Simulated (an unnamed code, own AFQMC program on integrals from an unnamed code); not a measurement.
# B2 (singlet): AFQMC on the coupled-cluster ladder at distance B1–B2 = 1.340 Å, cc-pVDZ

Aim: compute B2 (singlet) with auxiliary-field quantum Monte Carlo on the same integrals as coupled cluster, and set the energies side by side.

Method: cc-pVDZ, frozen cores; program: unnamed code, Gaussian basis, and an in-house AFQMC program on its integrals; all values are calculated.

Plan: Full CI; PBE (unrestricted); CCSD(T) on RHF; r2SCAN (unrestricted); PBE0 (unrestricted); Full CI in the symmetry of the determinant; B3LYP (unrestricted); wB97M-V (unrestricted); B2PLYP (unrestricted); Full CI; CCSDT(Q) on RHF; CCSDTQ on RHF; Phaseless AFQMC, CISD trial on RHF; UHF; CCSD(T) on UHF; Full CI; Full CI (triplet); CCSDT(Q) on UHF; CCSDTQ on UHF; Phaseless AFQMC, CISD trial on UHF.

12 further runs of the same task are left out: 3 for a known fault of the program, 9 that didn't finish.

## 1. What is computed

The geometry derives from a PBE0/def2-TZVP stationary point (not a proven minimum). One bond is set to the value named and the two fragments are kept rigid.

2 atoms, charge 0, spin multiplicity 1.

Atoms are counted from 1 here; the program's logs count them from 0.

Bond lengths: B1–B2 1.340 Å.

## 2. Full CI

Contents of in.yaml:

```yaml
crystal:
  periodic: [false, false, false]
  atoms:
    - {symbol: B, position_ang: [0.000000, 0.000000, 0.000000]}
    - {symbol: B, position_ang: [0.000000, 0.000000, 1.340000]}
basis:
  gaussian: {orbitals: cc-pVDZ}
correlation: {method: fci, electrons: outside_noble_gas}
```

Command:

```sh
> dft run in.yaml --threads 1 --pin off --events-out ev --progress --plain --max-ram 24576MiB --backend cuda --devices 0, --max-vram 18GiB
```

Log, shortened:

```text
Functional definition: HF
  name "HF"
  cite "Fock, Z. Phys. 61, 126 (1930) doi:10.1007/BF01340294"
  parent pbe
[...]
485 factors; integrals over basis functions are off by at most 1.3e-7 eV
[...]
mean field -1332.61453535 eV, -48.9726808956 hartree, gradient 1.4e-6 eV, S^2 0.000000; 7 other end points of the search recorded, 0 dependent functions left out; unrestricted orbitals would lower it
[...]
determinant -1332.61453535 eV, -48.9726808956 hartree, with singles and doubles -1337.93073280 eV, -49.1680475486 hartree
determinant -1331.40430382 eV, -48.9282057070 hartree, with singles and doubles -1335.35819519 eV, -49.0735085348 hartree
unrestricted determinant -1336.01356581 eV, -49.0975929610 hartree, S^2 1.9617
2 core orbitals not correlated: weight in the atoms' cores, before any rotation towards them, 1.000 or more for the frozen orbitals, at most 0.000 for the correlated occupied ones
reference -1332.61453535 eV, -48.9726808956 hartree; 3, 3 occupied and 23, 23 virtual orbitals, 485 factors
state -1338.58121329 eV, -49.1919522655 hartree
Total energy: -1338.58121329 eV, -49.1919522655 hartree
```

Run time: 9 s. Hardware: 1 × NVIDIA H100 80GB HBM3 with 1 thread of AMD EPYC 7R13 (Zen 3), shared host; peak host memory 0.79 GiB.

From the report: 844,672 determinants, symmetry B1g.

## 3. PBE (unrestricted)

Changes to in.yaml since step 2:

```diff
@@ -7,2 +7,4 @@
   gaussian: {orbitals: cc-pVDZ}
-correlation: {method: fci, electrons: outside_noble_gas}
+magnetization: {spin_polarized: true, initial_magnetization: 0}
+hamiltonian: {xc: {name: PBE}}
+output: {orbitals: {seedname: orbitals}}
```

Command:

```sh
> dft run in.yaml --threads 1 --pin off --events-out ev --progress --plain --max-ram 8192MiB --backend cpu
```

Log, shortened:

```text
Functional definition: PBE
  name "PBE"
  cite "Perdew, Burke & Ernzerhof, Phys. Rev. Lett. 77, 3865 (1996) doi:10.1103/PhysRevLett.77.3865"
  parent pbe
[...]
308 factors; their error is unknown
[...]
mean field -1341.08534972 eV, -49.2839775821 hartree, gradient 3.0e-5 eV, S^2 1.732367; 23 other end points of the search recorded, 0 dependent functions left out
reference -1341.08537535 eV, -49.2839785237 hartree; 5, 5 occupied and 23, 23 virtual orbitals, 308 factors
Total energy: -1341.08537535 eV, -49.2839785237 hartree
```

Wall time 3.5 s (1 thread of AMD EPYC 7R13 (Zen 3), shared host); peak memory 0.73 GiB.

From the report: ⟨S²⟩ of the determinant 1.732 (pure singlet: 0.00). The determinant is far from a pure spin state, so its energy mixes those of several spin states (harmless only where they are near-degenerate, as at dissociation).

## 4. CCSD(T) on RHF

Contents of in.yaml:

```yaml
crystal:
  periodic: [false, false, false]
  atoms:
    - {symbol: B, position_ang: [0.000000, 0.000000, 0.000000]}
    - {symbol: B, position_ang: [0.000000, 0.000000, 1.340000]}
basis:
  gaussian: {orbitals: cc-pVDZ}
magnetization: {spin_polarized: false}
correlation: {method: ccsd_t, electrons: outside_noble_gas, hamiltonian_folder: ham}
```

Command:

```sh
> dft run in.yaml --threads 1 --pin off --events-out ev --progress --plain --max-ram 24576MiB --backend cuda --devices 0, --max-vram 18GiB
```

Log, shortened:

```text
Functional definition: HF
  name "HF"
  cite "Fock, Z. Phys. 61, 126 (1930) doi:10.1007/BF01340294"
  parent pbe
[...]
266 factors; integrals over basis functions are off by at most 1.1e-3 eV
[...]
mean field -1332.61453431 eV, -48.9726808573 hartree, gradient 1.4e-6 eV, S^2 0.000000; 8 other end points of the search recorded, 0 dependent functions left out; unrestricted orbitals would lower it
[...]
reference -1332.61453431 eV, -48.9726808573 hartree; 3, 3 occupied and 23, 23 virtual orbitals, 266 factors
second order -4.23589032 eV of doubles, -0.00000000 eV of singles
cycle   1  -4.59187925 eV  change   -6.7e-1 eV  update   1.1e-1
[...]
cycle  15  -5.32482671 eV  change    1.5e-6 eV  update   1.8e-6
perturbative correction -0.42016791 eV, -0.0154408860 hartree
WARN: these amplitudes may be one of several solutions (largest doubles amplitude 0.39, level shift 1.32 eV)
Total energy: -1338.35952893 eV, -49.1838055155 hartree
```

Wall time 7 s (1 × NVIDIA H100 80GB HBM3 with 1 thread of AMD EPYC 7R13 (Zen 3), shared host); peak host memory 0.79 GiB.

From the report: correlation -5.7450 eV; T1 0.035; largest double amplitude 0.39. The report flags that the cluster equations may have other roots.

This run also writes the integrals to the folder ham.

## 5. r2SCAN (unrestricted)

Contents of in.yaml:

```yaml
crystal:
  periodic: [false, false, false]
  atoms:
    - {symbol: B, position_ang: [0.000000, 0.000000, 0.000000]}
    - {symbol: B, position_ang: [0.000000, 0.000000, 1.340000]}
basis:
  gaussian: {orbitals: cc-pVDZ}
magnetization: {spin_polarized: true, initial_magnetization: 0}
hamiltonian: {xc: {name: r2SCAN}}
```

Command:

```sh
> dft run in.yaml --threads 1 --pin off --events-out ev --progress --plain --max-ram 8192MiB --backend cpu
```

Log, shortened:

```text
Functional definition: r2SCAN
  name "r2SCAN"
  cite "Furness, Kaplan, Ning, Perdew & Sun, J. Phys. Chem. Lett. 11, 8208 (2020) doi:10.1021/acs.jpclett.0c02405"
  cite "Furness, Kaplan, Ning, Perdew & Sun, J. Phys. Chem. Lett. 11, 9248 (2020) doi:10.1021/acs.jpclett.0c03077"
  parent r2scan
[...]
308 factors; their error is unknown
[...]
mean field -1342.75444892 eV, -49.3453158463 hartree, gradient 2.6e-5 eV, S^2 1.848146; 16 other end points of the search recorded, 0 dependent functions left out
reference -1342.75445746 eV, -49.3453161598 hartree; 5, 5 occupied and 23, 23 virtual orbitals, 308 factors
Total energy: -1342.75445746 eV, -49.3453161598 hartree
```

Run time: 6 s. Hardware: 1 thread of AMD EPYC 7R13 (Zen 3), shared host; peak memory 0.73 GiB.

From the report: ⟨S²⟩ of the determinant 1.848 (pure singlet: 0.00). The determinant is far from a pure spin state, so its energy mixes those of several spin states (harmless only where they are near-degenerate, as at dissociation).

## 6. PBE0 (unrestricted)

Changes to in.yaml since step 5:

```diff
@@ -8,2 +8,3 @@
 magnetization: {spin_polarized: true, initial_magnetization: 0}
-hamiltonian: {xc: {name: r2SCAN}}
+hamiltonian: {xc: {name: PBE0}}
+output: {orbitals: {seedname: orbitals}}
```

Same command.

Log, shortened:

```text
Functional definition: PBE0
  name "PBE0"
  cite "Adamo & Barone, J. Chem. Phys. 110, 6158 (1999) doi:10.1063/1.478522"
  cite "Perdew, Burke & Ernzerhof, Phys. Rev. Lett. 77, 3865 (1996) doi:10.1103/PhysRevLett.77.3865"
  parent pbe
[...]
266 factors; integrals over basis functions are off by at most 1.1e-3 eV
[...]
mean field -1341.44166866 eV, -49.2970720616 hartree, gradient 1.5e-5 eV, S^2 1.832033; 11 other end points of the search recorded, 0 dependent functions left out
reference -1341.44168798 eV, -49.2970727715 hartree; 5, 5 occupied and 23, 23 virtual orbitals, 266 factors
Total energy: -1341.44168798 eV, -49.2970727715 hartree
```

Run time: 1.4 s. Hardware: 1 thread of AMD EPYC 7R13 (Zen 3), shared host; peak memory 0.73 GiB.

From the report: ⟨S²⟩ of the determinant 1.832 (pure singlet: 0.00). The determinant is far from a pure spin state, so its energy mixes those of several spin states (harmless only where they are near-degenerate, as at dissociation).

## 7. Full CI in the symmetry of the determinant

Contents of in.yaml:

```yaml
crystal:
  periodic: [false, false, false]
  atoms:
    - {symbol: B, position_ang: [0.000000, 0.000000, 0.000000]}
    - {symbol: B, position_ang: [0.000000, 0.000000, 1.340000]}
basis:
  gaussian: {orbitals: cc-pVDZ, occupation: {up: {"Ag": 2, "B1u": 2, "B3u": 1}, down: {"Ag": 2, "B1u": 2, "B3u": 1}}}
correlation: {method: fci, electrons: outside_noble_gas}
```

Command:

```sh
> dft run in.yaml --threads 1 --pin off --events-out ev --progress --plain --max-ram 24576MiB --backend cuda --devices 0, --max-vram 18GiB
```

Log, shortened:

```text
Functional definition: HF
  name "HF"
  cite "Fock, Z. Phys. 61, 126 (1930) doi:10.1007/BF01340294"
  parent pbe
[...]
485 factors; integrals over basis functions are off by at most 1.3e-7 eV
[...]
mean field -1332.61453535 eV, -48.9726808956 hartree, gradient 1.2e-6 eV, S^2 0.000000; 0 other end points of the search recorded, 0 dependent functions left out; unrestricted orbitals would lower it
[...]
unrestricted determinant -1336.01356581 eV, -49.0975929611 hartree, S^2 1.9617
2 core orbitals not correlated: weight in the atoms' cores, before any rotation towards them, 1.000 or more for the frozen orbitals, at most 0.000 for the correlated occupied ones
reference -1332.61453535 eV, -48.9726808956 hartree; 3, 3 occupied and 23, 23 virtual orbitals, 485 factors
state -1338.58121306 eV, -49.1919522570 hartree
Total energy: -1338.58121306 eV, -49.1919522570 hartree
```

Run time: 4.1 s. Hardware: 1 × NVIDIA H100 80GB HBM3 with 1 thread of AMD EPYC 7R13 (Zen 3), shared host; peak host memory 0.75 GiB.

From the report: 845,472 determinants, symmetry Ag.

## 8. B3LYP (unrestricted)

Contents of in.yaml:

```yaml
crystal:
  periodic: [false, false, false]
  atoms:
    - {symbol: B, position_ang: [0.000000, 0.000000, 0.000000]}
    - {symbol: B, position_ang: [0.000000, 0.000000, 1.340000]}
basis:
  gaussian: {orbitals: cc-pVDZ}
magnetization: {spin_polarized: true, initial_magnetization: 0}
hamiltonian: {xc: {name: B3LYP}}
```

Command:

```sh
> dft run in.yaml --threads 1 --pin off --events-out ev --progress --plain --max-ram 8192MiB --backend cpu
```

Log, shortened:

```text
Functional definition: B3LYP
  name "B3LYP"
  cite "Stephens, Devlin, Chabalowski & Frisch, J. Phys. Chem. 98, 11623 (1994) doi:10.1021/j100096a001"
  cite "Becke, Phys. Rev. A 38, 3098 (1988) doi:10.1103/PhysRevA.38.3098"
  cite "Lee, Yang & Parr, Phys. Rev. B 37, 785 (1988) doi:10.1103/PhysRevB.37.785"
  cite "Vosko, Wilk & Nusair, Can. J. Phys. 58, 1200 (1980) doi:10.1139/p80-159"
[...]
266 factors; integrals over basis functions are off by at most 1.1e-3 eV
[...]
mean field -1343.52859951 eV, -49.3737653557 hartree, gradient 1.6e-5 eV, S^2 1.792196; 14 other end points of the search recorded, 0 dependent functions left out
reference -1343.52875753 eV, -49.3737711627 hartree; 5, 5 occupied and 23, 23 virtual orbitals, 266 factors
Total energy: -1343.52875753 eV, -49.3737711627 hartree
```

It took 2.2 s on 1 thread of AMD EPYC 7R13 (Zen 3), shared host; peak memory 0.73 GiB.

From the report: ⟨S²⟩ of the determinant 1.792 (pure singlet: 0.00). The determinant is far from a pure spin state, so its energy mixes those of several spin states (harmless only where they are near-degenerate, as at dissociation).

## 9. wB97M-V (unrestricted)

Changes to in.yaml since step 8:

```diff
@@ -8,2 +8,3 @@
 magnetization: {spin_polarized: true, initial_magnetization: 0}
-hamiltonian: {xc: {name: B3LYP}}
+hamiltonian: {xc: {name: wB97M-V}}
+output: {orbitals: {seedname: orbitals}}
```

Launched as before.

Log, shortened:

```text
Functional definition: wB97M-V
  name "wB97M-V"
  cite "Mardirossian & Head-Gordon, J. Chem. Phys. 144, 214110 (2016) doi:10.1063/1.4952647"
  cite "Becke, J. Chem. Phys. 107, 8554 (1997) doi:10.1063/1.475007"
  cite "Vydrov & Van Voorhis, J. Chem. Phys. 133, 244103 (2010) doi:10.1063/1.3521275"
  # Of w^i u^j: cxij and so on, Table III.
[...]
  gx(w, u) = 1 - cx + cx01*u + cx10*w
[...]
266 factors; integrals over basis functions are off by at most 1.1e-3 eV
92 factors; integrals over basis functions are off by at most 5.5e-6 eV
[...]
mean field -1342.34317103 eV, -49.3302016625 hartree, gradient 2.7e-5 eV, S^2 1.806075; 12 other end points of the search recorded, 0 dependent functions left out
reference -1342.34319801 eV, -49.3302026540 hartree; 5, 5 occupied and 23, 23 virtual orbitals, 266 factors
Total energy: -1342.34319801 eV, -49.3302026540 hartree
```

Wall time 5.5 s (1 thread of AMD EPYC 7R13 (Zen 3), shared host); peak memory 0.73 GiB.

From the report: ⟨S²⟩ of the determinant 1.806 (pure singlet: 0.00). The determinant is far from a pure spin state, so its energy mixes those of several spin states (harmless only where they are near-degenerate, as at dissociation).

## 10. B2PLYP (unrestricted)

Changes to in.yaml since step 9:

```diff
@@ -8,3 +8,3 @@
 magnetization: {spin_polarized: true, initial_magnetization: 0}
-hamiltonian: {xc: {name: wB97M-V}}
-output: {orbitals: {seedname: orbitals}}
+hamiltonian: {xc: {name: B2PLYP}}
+correlation: {electrons: outside_noble_gas}
```

Launched as before.

Log, shortened:

```text
Functional definition: B2PLYP
  name "B2PLYP"
  cite "Grimme, J. Chem. Phys. 124, 034108 (2006) doi:10.1063/1.2148954"
  cite "Becke, Phys. Rev. A 38, 3098 (1988) doi:10.1103/PhysRevA.38.3098"
  cite "Lee, Yang & Parr, Phys. Rev. B 37, 785 (1988) doi:10.1103/PhysRevB.37.785"
[...]
266 factors; integrals over basis functions are off by at most 1.1e-3 eV
[...]
mean field -1340.94763039 eV, -49.2789164899 hartree, gradient 2.0e-6 eV, S^2 1.895170; 10 other end points of the search recorded, 0 dependent functions left out
2 core orbitals not correlated: weight in the atoms' cores, before any rotation towards them, 1.000 or more for the frozen orbitals, at most 0.000 for the correlated occupied ones
reference -1340.94772889 eV, -49.2789201097 hartree; 3, 3 occupied and 23, 23 virtual orbitals, 266 factors
second order -2.60635857 eV of doubles, -0.00000000 eV of singles
Total energy: -1341.65144570 eV, -49.3047812256 hartree
```

Wall time 1.3 s (1 thread of AMD EPYC 7R13 (Zen 3), shared host); peak memory 0.73 GiB.

From the report: ⟨S²⟩ of the determinant 1.895 (pure singlet: 0.00). The determinant is far from a pure spin state, so its energy mixes those of several spin states (harmless only where they are near-degenerate, as at dissociation).

## 11. Full CI

Contents of in.yaml:

```yaml
hamiltonian:
  integrals:
    folder: ../ham
correlation: {method: fci}
```

Command:

```sh
> dft run in.yaml --threads 1 --pin off --events-out ev --progress --plain --max-ram 24576MiB --backend cuda --devices 0, --max-vram 18GiB
```

Log:

```text
Functional definition: HF
  name "HF"
  cite "Fock, Z. Phys. 61, 126 (1930) doi:10.1007/BF01340294"
  parent pbe
  exchange = exact_x
  correlation = 0
reference -1332.61453431 eV, -48.9726808573 hartree; 3, 3 occupied and 23, 23 virtual orbitals, 266 factors
state -1338.58120623 eV, -49.1919520062 hartree
Total energy: -1338.58120623 eV, -49.1919520062 hartree
```

Wall time 9 s (1 × NVIDIA H100 80GB HBM3 with 1 thread of AMD EPYC 7R13 (Zen 3), shared host); peak host memory 0.73 GiB.

From the report: 844,672 determinants.

## 12. CCSDT(Q) on RHF

Contents of in.yaml:

```yaml
crystal:
  periodic: [false, false, false]
  atoms:
    - {symbol: B, position_ang: [0.000000, 0.000000, 0.000000]}
    - {symbol: B, position_ang: [0.000000, 0.000000, 1.340000]}
basis:
  gaussian: {orbitals: cc-pVDZ}
magnetization: {spin_polarized: false}
correlation: {method: ccsdt_q, electrons: outside_noble_gas}
```

Same command.

Log, shortened:

```text
Functional definition: HF
  name "HF"
  cite "Fock, Z. Phys. 61, 126 (1930) doi:10.1007/BF01340294"
  parent pbe
[...]
485 factors; integrals over basis functions are off by at most 1.3e-7 eV
[...]
mean field -1332.61453535 eV, -48.9726808956 hartree, gradient 1.4e-6 eV, S^2 0.000000; 8 other end points of the search recorded, 0 dependent functions left out; unrestricted orbitals would lower it
[...]
reference -1332.61453535 eV, -48.9726808956 hartree; 3, 3 occupied and 23, 23 virtual orbitals, 485 factors
second order -4.23590269 eV of doubles, -0.00000000 eV of singles
cycle   1  -4.59188333 eV  change   -6.7e-1 eV  update   1.2e-1
[...]
cycle  26  -5.83306208 eV  change   -3.2e-7 eV  update   3.6e-7
perturbative correction -0.10569038 eV, -0.0038840498 hartree
WARN: these amplitudes may be one of several solutions (largest doubles amplitude 0.59, level shift 1.32 eV)
Total energy: -1338.55328782 eV, -49.1909260232 hartree
```

Wall time 8.5 s (1 × NVIDIA H100 80GB HBM3 with 1 thread of AMD EPYC 7R13 (Zen 3), shared host); peak host memory 0.8 GiB.

From the report: correlation -5.9388 eV; T1 0.034; largest double amplitude 0.59. The report flags that the cluster equations may have other roots.

## 13. CCSDTQ on RHF

Changes to in.yaml since step 12:

```diff
@@ -8,2 +8,2 @@
 magnetization: {spin_polarized: false}
-correlation: {method: ccsdt_q, electrons: outside_noble_gas}
+correlation: {method: ccsdtq, electrons: outside_noble_gas}
```

Same command.

Log, shortened:

```text
Functional definition: HF
  name "HF"
  cite "Fock, Z. Phys. 61, 126 (1930) doi:10.1007/BF01340294"
  parent pbe
[...]
485 factors; integrals over basis functions are off by at most 1.3e-7 eV
[...]
mean field -1332.61453535 eV, -48.9726808956 hartree, gradient 1.4e-6 eV, S^2 0.000000; 8 other end points of the search recorded, 0 dependent functions left out; unrestricted orbitals would lower it
[...]
reference -1332.61453535 eV, -48.9726808956 hartree; 3, 3 occupied and 23, 23 virtual orbitals, 485 factors
second order -4.23590269 eV of doubles, -0.00000000 eV of singles
cycle   1  -4.59188333 eV  change   -6.7e-1 eV  update   1.2e-1
[...]
cycle  34  -5.95879669 eV  change   -7.1e-7 eV  update   2.9e-7
WARN: these amplitudes may be one of several solutions (largest doubles amplitude 0.95, level shift 1.32 eV)
Total energy: -1338.57333204 eV, -49.1916626349 hartree
```

Wall time 8.5 s (1 × NVIDIA H100 80GB HBM3 with 1 thread of AMD EPYC 7R13 (Zen 3), shared host); peak host memory 0.81 GiB.

From the report: correlation -5.9588 eV; T1 0.034; largest double amplitude 0.95. The report flags that the cluster equations may have other roots.

## 14. Phaseless AFQMC, CISD trial on RHF

It reads the integrals that the CCSD(T) run on this determinant wrote.

Command:

```sh
> afqmc ham --method phaseless --trial cisd --walkers 4000 --populations 20 --least-time 60 --time-step 0.005 --steps-per-block 50 --equilibration-blocks 28 --max-blocks 4000 --target-error 0.00015 --factor-cut 1e-05 --seed 9268 --release-times 0.24,0.51,0.99,1.62,2.4 --release-step 0.03 --release-every 3 --taylor-order 6
```

Log:

```text
orbitals 26  electrons 3 3  factors 189 of 266
reference energy -48.97268086 Eh
CCSD correlation -0.19568353 Eh in 15 cycles, weight of the determinant in the CISD state 0.7492
energy of the start -49.168351 Eh
 block  time / (1/Eh)  mean weight  energy / Eh
     1     0.250  0.9998  -49.166617
     2     0.500  1.0000  -49.167683
     3     0.750  0.9999  -49.169305
     4     1.000  1.0000  -49.170992
     5     1.250  1.0000  -49.172145
     6     1.500  0.9999  -49.173754
     7     1.750  1.0002  -49.174816
     8     2.000  1.0000  -49.176275
     9     2.250  0.9998  -49.176499
    10     2.500  0.9999  -49.176908
    19     4.750  1.0001  -49.180304
    28     7.000  1.0000  -49.182423
    37     9.250  1.0000  -49.180270
    46    11.500  1.0000  -49.181501
    55    13.750  1.0002  -49.182702
    64    16.000  1.0001  -49.181412
    73    18.250  0.9999  -49.180652
    82    20.500  0.9998  -49.181203
    91    22.750  1.0004  -49.180201
   100    25.000  1.0000  -49.180727
   109    27.250  1.0004  -49.184347
   118    29.500  0.9999  -49.181910
   127    31.750  1.0000  -49.180639
   136    34.000  1.0001  -49.180436
   145    36.250  0.9998  -49.181703
   154    38.500  1.0003  -49.181190
   163    40.750  1.0001  -49.181027
   172    43.000  1.0000  -49.181798
   181    45.250  1.0000  -49.181930
   190    47.500  1.0003  -49.181636
   199    49.750  1.0003  -49.181391
   208    52.000  0.9999  -49.180852
   217    54.250  0.9996  -49.182724
   226    56.500  1.0003  -49.178183
   235    58.750  1.0004  -49.180127
   244    61.000  0.9996  -49.179408
   253    63.250  0.9997  -49.179739
   262    65.500  0.9999  -49.181634
   271    67.750  0.9999  -49.181523
   280    70.000  1.0000  -49.181148
   289    72.250  1.0000  -49.179070
   298    74.500  1.0001  -49.182779
   307    76.750  1.0001  -49.181655
   316    79.000  0.9999  -49.178772
   325    81.250  1.0001  -49.179555
   334    83.500  1.0002  -49.182435
   343    85.750  0.9998  -49.181024
   352    88.000  0.9998  -49.179959
   361    90.250  0.9998  -49.180718
   370    92.500  1.0002  -49.181010
error from the spread of 20 populations
released: time / (1/Eh)  energy / Eh  error  mean overlap
  0.24  -49.182070  0.000139  0.9999
  0.51  -49.182887  0.000128  0.9997
  0.99  -49.184100  0.000158  1.0002
  1.62  -49.184967  0.000179  1.0028
  2.40  -49.185917  0.000176  1.0062
energy -49.181178 +/- 0.000150 Eh
```

Energy -1338.2880 ± 0.0041 eV. Caveats: constraint bias not in the error; other roots.

(Part 1 of 2 ends here.)
